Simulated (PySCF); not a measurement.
C₂H₄Cl (SMILES [CH2-]CCl), charge -1, singlet, at the geometry of the source list; LC-WPBE/6-31G in PySCF.

Here is a job for PySCF.
```python
from pyscf import gto, scf, dft

mol = gto.M(
    atom='''
C    -0.52440100    0.29802200    0.00000000
C     0.98142600    0.13821800    0.00000000
Cl   -1.34795400   -1.28958400    0.00000000
H    -0.86938000    0.83203500    0.88524800
H    -0.86938000    0.83203500   -0.88524800
H     1.31484500   -0.40536400    0.88539800
H     1.31484500   -0.40536400   -0.88539800
''',
    basis='6-31g',
    charge=-1,
    verbose=4,
)

mf = dft.RKS(mol)
mf.xc = 'lc_wpbe'
mf.kernel()
mf.analyze()
```

It wrote (shortened):

```
PySCF version 2.14.0

[INPUT] verbose = 4
[INPUT] num. atoms = 7
[INPUT] num. electrons = 34
[INPUT] charge = -1
[INPUT] spin (= nelec alpha-beta = 2S) = 0
[INPUT] symmetry False subgroup None
[INPUT] Mole.unit = angstrom
[INPUT] Symbol           X                Y                Z      unit          X                Y                Z       unit  Magmom
[...]
nuclear repulsion = 95.1764720493931
number of shells = 25
number of NR pGTOs = 106
number of NR cGTOs = 39
basis = 6-31g
ecp = {}

******** <class 'pyscf.dft.rks.RKS'> ********
method = RKS
initial guess = minao
damping factor = 0
level_shift factor = 0
DIIS = <class 'pyscf.scf.diis.CDIIS'>
diis_start_cycle = 1
diis_space = 8
diis_damp = 0
SCF conv_tol = 1e-09
SCF conv_tol_grad = None
SCF max_cycles = 50
direct_scf = True
direct_scf_tol = 1e-13
XC library pyscf.dft.libxc version 7.1.2
    S. Lehtola, C. Steigemann, M. J. T. Oliveira, and M. A. L. Marques,  SoftwareX 7, 1–5 (2018)
XC functionals = lc_wpbe
    O. A. Vydrov and G. E. Scuseria,  J. Chem. Phys. 125, 234109 (2006)
radial grids:
    Treutler-Ahlrichs [JCP 102, 346 (1995); DOI:10.1063/1.469408] (M4) radial grids

becke partition: Becke, JCP 88, 2547 (1988); DOI:10.1063/1.454033
pruning grids: <function nwchem_prune>
grids dens level: 3
symmetrized grids: False
atomic radii adjust function: <function treutler_atomic_radii_adjust>
small_rho_cutoff = 0
Set gradient conv threshold to 3.16228e-05
Initial guess from minao.
tot grids = 86352
init E= -538.663972219638
[...]
cycle= 1 E= -538.440607138089  delta_E= 0.223  |g|= 0.472  |ddm|= 2.31
[...]
cycle= 2 E= -538.479756846037  delta_E= -0.0391  |g|= 0.332  |ddm|= 1.05
[...]
cycle= 3 E= -538.508729860465  delta_E= -0.029  |g|= 0.0368  |ddm|= 0.36
[...]
cycle= 4 E= -538.509165001276  delta_E= -0.000435  |g|= 0.0109  |ddm|= 0.0805
[...]
cycle= 5 E= -538.509226497917  delta_E= -6.15e-05  |g|= 0.00203  |ddm|= 0.0436
[...]
cycle= 6 E= -538.509231753717  delta_E= -5.26e-06  |g|= 0.000795  |ddm|= 0.0191
[...]
cycle= 7 E= -538.509232230858  delta_E= -4.77e-07  |g|= 0.000316  |ddm|= 0.00484
[...]
cycle= 8 E= -538.509232332986  delta_E= -1.02e-07  |g|= 3.56e-05  |ddm|= 0.00281
[...]
cycle= 9 E= -538.50923233456  delta_E= -1.57e-09  |g|= 7.54e-06  |ddm|= 0.000282
[...]
cycle= 10 E= -538.50923233463  delta_E= -7.04e-11  |g|= 1.37e-06  |ddm|= 5.76e-05
[...]
Extra cycle  E= -538.509232334632  delta_E= -1.71e-12  |g|= 6.22e-07  |ddm|= 8.14e-06
converged SCF energy = -538.509232334632
**** SCF Summaries ****
Total Energy =                        -538.509232334631633
Nuclear Repulsion Energy =              95.176472049393084
One-electron Energy =                 -937.090469443386382
Two-electron Energy =                  303.404765059361694
Two-electron Coulomb Energy =          344.080586919063364
DFT Exchange-Correlation Energy =      -40.675821859701671
HOMO-LUMO gap [eV] =                    10.140462881905634
**** MO energy ****
[...]
 ** Mulliken pop on meta-lowdin orthogonal AOs  **
 ** Mulliken pop  **
[...]
 ** Mulliken atomic charges  **
charge of    0C =     -0.18373
charge of    1C =     -0.71641
charge of    2Cl =     -0.33576
charge of    3H =      0.09187
charge of    4H =      0.09187
charge of    5H =      0.02608
charge of    6H =      0.02608

WARN: System has nonzero charge -1; the dipole moment is origin-dependent.
Location of origin: [0. 0. 0.]

Dipole moment(X, Y, Z, Debye): -1.18850,  1.58289, -0.00000
```
